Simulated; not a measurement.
# C₄H₂N radical: single points with varied inputs, part 2 of 2

Gaussian basis; the settings change from run to run. Earlier steps stand in the parts before.

## Step 7: wPBEh/STO-3G

This run has charge -1, multiplicity 1, finite nuclei, the search for lower states set to light.

in.yaml reads:

```yaml
crystal:
  periodic: [false, false, false]
  atoms:
    - {symbol: C, position_ang: [-0.700918, 1.015483, 1.157603]}
    - {symbol: C, position_ang: [-0.142850, 0.206601, 0.235701]}
    - {symbol: C, position_ang: [0.367372, -0.532572, -0.606972]}
    - {symbol: C, position_ang: [0.927421, -1.343680, -1.531658]}
    - {symbol: N, position_ang: [1.408643, -2.040529, -2.326198]}
    - {symbol: H, position_ang: [-1.609052, 0.723970, 1.671659]}
    - {symbol: H, position_ang: [-0.250605, 1.970716, 1.399874]}
basis:
  gaussian: {orbitals: STO-3G, nuclear_model: gaussian}
total_charge: -1
hamiltonian: {xc: {name: wPBEh}}
scf: {lower_state_search: light}
output: {forces: true}
```

Started as:

```bash
$ dft run in.yaml --threads 2 --pin off --events-out ev --progress --plain --max-ram 22528MiB --backend cpu
```

Log (excerpt; [...] marks lines left out):

```text
Functional definition: wPBEh
  name "wPBEh"
  cite "Heyd, Scuseria & Ernzerhof, J. Chem. Phys. 118, 8207 (2003) doi:10.1063/1.1564060"
  cite "Krukau, Vydrov, Izmaylov & Scuseria, J. Chem. Phys. 125, 224106 (2006) doi:10.1063/1.2404663"
  cite "Heyd & Scuseria, J. Chem. Phys. 120, 7274 (2004) doi:10.1063/1.1668634"
  cite "Ernzerhof & Perdew, J. Chem. Phys. 109, 3313 (1998) doi:10.1063/1.476928"
  cite "Perdew, Burke & Ernzerhof, Phys. Rev. Lett. 77, 3865 (1996) doi:10.1103/PhysRevLett.77.3865"
  parent pbe
[...]
371 factors; integrals over basis functions are off by at most 2.6e-5 eV
58 factors; integrals over basis functions are off by at most 1.9e-7 eV
[...]
mean field -5587.76286210 eV, -205.3464976606 hartree, gradient 1.8e-5 eV, S^2 0.000000; 0 other end points of the search recorded, 0 dependent functions left out
[...]
reference -5587.76287826 eV, -205.3464982545 hartree; 17, 17 occupied and 10, 10 virtual orbitals, 371 factors
Total energy: -5587.76287826 eV, -205.3464982545 hartree
Atom 0 at    -0.700918     1.015483     1.157603 Å, force     0.178698    -0.258938    -0.295170 eV/Å
Atom 1 at    -0.142850     0.206601     0.235701 Å, force    -0.675542     0.979163     1.115969 eV/Å
Atom 2 at     0.367372    -0.532572    -0.606972 Å, force     0.668132    -0.967998    -1.103420 eV/Å
Atom 3 at     0.927421    -1.343680    -1.531658 Å, force    -2.750477     3.982830     4.541044 eV/Å
Atom 4 at     1.408643    -2.040529    -2.326198 Å, force     2.777424    -4.022128    -4.585774 eV/Å
Atom 5 at    -1.609052     0.723970     1.671659 Å, force    -0.102505     0.140255     0.164248 eV/Å
Atom 6 at    -0.250605     1.970716     1.399874 Å, force    -0.095730     0.146816     0.163103 eV/Å
Dipole moment:    -0.082952     0.120087     0.136947 e Å
```

Wall time 0.45 s (2 threads of AMD EPYC 7R13, shared host).

Largest force 6.702 eV/Å.

## Step 8: B3LYP/6-31++G**

This run has the search for lower states set to light.

in.yaml, as its differences from that of step 7:

```diff
@@ -11,5 +11,5 @@
 basis:
-  gaussian: {orbitals: STO-3G, nuclear_model: gaussian}
-total_charge: -1
-hamiltonian: {xc: {name: wPBEh}}
+  gaussian: {orbitals: "6-31++G**"}
+magnetization: {spin_polarized: true, initial_magnetization: 1}
+hamiltonian: {xc: {name: B3LYP}}
 scf: {lower_state_search: light}
```

The command is unchanged.

Log (excerpt; [...] marks lines left out):

```text
Functional definition: B3LYP
  name "B3LYP"
  cite "Stephens, Devlin, Chabalowski & Frisch, J. Phys. Chem. 98, 11623 (1994) doi:10.1021/j100096a001"
  cite "Becke, Phys. Rev. A 38, 3098 (1988) doi:10.1103/PhysRevA.38.3098"
  cite "Lee, Yang & Parr, Phys. Rev. B 37, 785 (1988) doi:10.1103/PhysRevB.37.785"
  cite "Vosko, Wilk & Nusair, Can. J. Phys. 58, 1200 (1980) doi:10.1139/p80-159"
[...]
958 factors; integrals over basis functions are off by at most 5.2e-4 eV
[...]
mean field -5667.23881350 eV, -208.2671850038 hartree, gradient 8.4e-5 eV, S^2 0.779867; 0 other end points of the search recorded, 1 dependent functions left out
[...]
reference -5667.23912008 eV, -208.2671962703 hartree; 17, 16 occupied and 89, 90 virtual orbitals, 958 factors
Total energy: -5667.23912008 eV, -208.2671962703 hartree
Atom 0 at    -0.700918     1.015483     1.157603 Å, force    -0.137448     0.199259     0.226970 eV/Å
Atom 1 at    -0.142850     0.206601     0.235701 Å, force    -0.165968     0.240569     0.274039 eV/Å
Atom 2 at     0.367372    -0.532572    -0.606972 Å, force     0.233809    -0.338563    -0.385671 eV/Å
Atom 3 at     0.927421    -1.343680    -1.531658 Å, force    -0.483743     0.700268     0.798219 eV/Å
Atom 4 at     1.408643    -2.040529    -2.326198 Å, force     0.613154    -0.888033    -1.012333 eV/Å
Atom 5 at    -1.609052     0.723970     1.671659 Å, force    -0.070395     0.005943     0.057402 eV/Å
Atom 6 at    -0.250605     1.970716     1.399874 Å, force     0.010592     0.080557     0.041375 eV/Å
Dipole moment:    -0.399227     0.578345     0.659293 e Å
```

It took 2.5 s on 2 threads of AMD EPYC 7R13, shared host.

Largest force 1.480 eV/Å, dipole 4.63 D, ⟨S²⟩ 0.780.

## Step 9: RPA/def2-TZVPP

Set apart from the defaults: multiplicity 4, coordinates scaled by 0.92.

in.yaml reads:

```yaml
crystal:
  periodic: [false, false, false]
  atoms:
    - {symbol: C, position_ang: [-0.644845, 0.934245, 1.064994]}
    - {symbol: C, position_ang: [-0.131422, 0.190073, 0.216845]}
    - {symbol: C, position_ang: [0.337982, -0.489966, -0.558414]}
    - {symbol: C, position_ang: [0.853227, -1.236186, -1.409125]}
    - {symbol: N, position_ang: [1.295951, -1.877286, -2.140102]}
    - {symbol: H, position_ang: [-1.480328, 0.666052, 1.537926]}
    - {symbol: H, position_ang: [-0.230557, 1.813059, 1.287884]}
basis:
  gaussian: {orbitals: def2-TZVPP}
magnetization: {spin_polarized: true, initial_magnetization: 3}
hamiltonian: {xc: {name: HF}}
correlation: {method: rpa}
```

The command is unchanged.

Log:

```text
Functional definition: HF
  name "HF"
  cite "Fock, Z. Phys. 61, 126 (1930) doi:10.1007/BF01340294"
  parent pbe
  exchange = exact_x
  correlation = 0
1123 factors; integrals over basis functions are off by at most 7.2e-4 eV
mean field evaluation 1: about -5623.3011 eV, gradient 2.5e1 eV
mean field evaluation 2: about -5623.3124 eV, gradient 2.5e1 eV
mean field evaluation 4: about -5627.2110 eV, gradient 5.4e0 eV
mean field evaluation 8: about -5627.6057 eV, gradient 3.6e-1 eV
mean field evaluation 16: about -5627.6134 eV, gradient 2.5e-6 eV
mean field evaluation 32: about -5626.8594 eV, gradient 2.8e0 eV
mean field -5627.61343767 eV, -206.8109793009 hartree, gradient 2.5e-6 eV, S^2 3.934095; 5 other end points of the search recorded, 0 dependent functions left out
5 core orbitals not correlated: weight in the atoms' cores, before any rotation towards them, 1.000 or more for the frozen orbitals, at most 0.000 for the correlated occupied ones
reference -5627.61343767 eV, -206.8109793009 hartree; 13, 10 occupied and 165, 168 virtual orbitals, 1123 factors
Total energy: -5649.92562873 eV, -207.6309371987 hartree
```

Wall time 8.5 s (2 threads of AMD EPYC 7R13, shared host).

⟨S²⟩ 3.934. The spin excess of 0.18 shows a contaminated determinant.

## Step 10: revPBE0/aug-cc-pVTZ

Set apart from the defaults: a grid of angular degree 47.

in.yaml reads:

```yaml
crystal:
  periodic: [false, false, false]
  atoms:
    - {symbol: C, position_ang: [-0.700918, 1.015483, 1.157603]}
    - {symbol: C, position_ang: [-0.142850, 0.206601, 0.235701]}
    - {symbol: C, position_ang: [0.367372, -0.532572, -0.606972]}
    - {symbol: C, position_ang: [0.927421, -1.343680, -1.531658]}
    - {symbol: N, position_ang: [1.408643, -2.040529, -2.326198]}
    - {symbol: H, position_ang: [-1.609052, 0.723970, 1.671659]}
    - {symbol: H, position_ang: [-0.250605, 1.970716, 1.399874]}
basis:
  gaussian: {orbitals: aug-cc-pVTZ, final_grid: {core_spheres: 20, valence_spheres: 16, degree: 47}}
magnetization: {spin_polarized: true, initial_magnetization: 1}
hamiltonian: {xc: {name: revPBE0}}
```

Started as:

```bash
$ dft run in.yaml --threads 2 --pin off --events-out ev --progress --plain --max-ram 22528MiB --backend cuda --devices 0, --max-vram 18GiB
```

Log:

```text
Functional definition: revPBE0
  name "revPBE0"
  cite "Zhang & Yang, Phys. Rev. Lett. 80, 890 (1998) doi:10.1103/PhysRevLett.80.890"
  cite "Adamo & Barone, J. Chem. Phys. 110, 6158 (1999) doi:10.1063/1.478522"
  cite "Perdew, Burke & Ernzerhof, Phys. Rev. Lett. 77, 3865 (1996) doi:10.1103/PhysRevLett.77.3865"
  parameter a = 0.25
  parameter kappa = 1.245
  parameter beta = 0.06672455060314922
  exchange = (1 - a)*pbe_x(kappa = kappa, mu = beta*pi^2/3) + a*exact_x
  correlation = pbe_c(beta = beta)
1121 factors; their error is unknown
mean field evaluation 1: about -5660.7538 eV, gradient 3.5e1 eV
mean field evaluation 2: about -5661.1021 eV, gradient 3.4e1 eV
mean field evaluation 4: about -5666.1909 eV, gradient 1.9e0 eV
mean field evaluation 8: about -5666.2227 eV, gradient 1.4e-1 eV
mean field evaluation 16: about -5666.2056 eV, gradient 3.9e-3 eV
mean field -5666.20557878 eV, -208.2292143282 hartree, gradient 7.5e-5 eV, S^2 0.795480; 0 other end points of the search recorded, 0 dependent functions left out
reference -5666.20564365 eV, -208.2292167122 hartree; 17, 16 occupied and 259, 260 virtual orbitals, 1121 factors
Total energy: -5666.20564365 eV, -208.2292167122 hartree
```

Run time: 2.9 s. Hardware: 1 × H100 (card shared with other runs) with 2 threads of AMD EPYC 7R13, shared host; peak host memory 0.92 GiB.

⟨S²⟩ 0.795.

## Step 11: All runs side by side

```tsv
level	charge	multiplicity	geometry	functions	energy (eV)	time
r2SCAN50/cc-pVTZ-DK	0	2	relaxed	178	-5666.303	8 s
CAM-B3LYP/def2-SVP	0	2	relaxed	80	-5659.357	5 s
CCSDT/6-31G	0	2	relaxed	49	-5643.088	4 min
B2GP-PLYP/cc-pVTZ-DK	0	2	shaken	178	-5660.553	30 s
B2PLYP/x2c-TZVPPall	0	2	relaxed, point charge	183	-5666.671	45 s
wPBEh/STO-3G	-1	1	relaxed	27	-5587.763	0.45 s
B3LYP/6-31++G**	0	2	relaxed	106	-5667.239	2.5 s
RPA/def2-TZVPP	0	4	scaled	183	-5649.926	8.5 s
revPBE0/aug-cc-pVTZ	0	2	relaxed	276	-5666.206	2.9 s
```

## Step 12: Results

The summary covers parts 1 to 2.

| quantity | value |
| --- | --- |
| runs | 9 |
| quickest | wPBEh/STO-3G, 0.45 s |
| slowest | CCSDT/6-31G, 4 min |
| spread of total energies, same state and geometry | 24.2 eV |
| dipole, same state and geometry | 4.41 to 4.63 D |

In words: CCSDT/6-31G took 536 times as long as wPBEh/STO-3G. The jobs differ in tasks and options as well as level. The totals spread over 24 eV; they can't be compared across methods or bases. At the PBE0-D4/def2-TZVP geometry and in the same state, runs without warnings or point charges leave forces up to 1.48 eV/Å (B3LYP/6-31++G**), against 20.2 eV/Å where the atoms were moved.
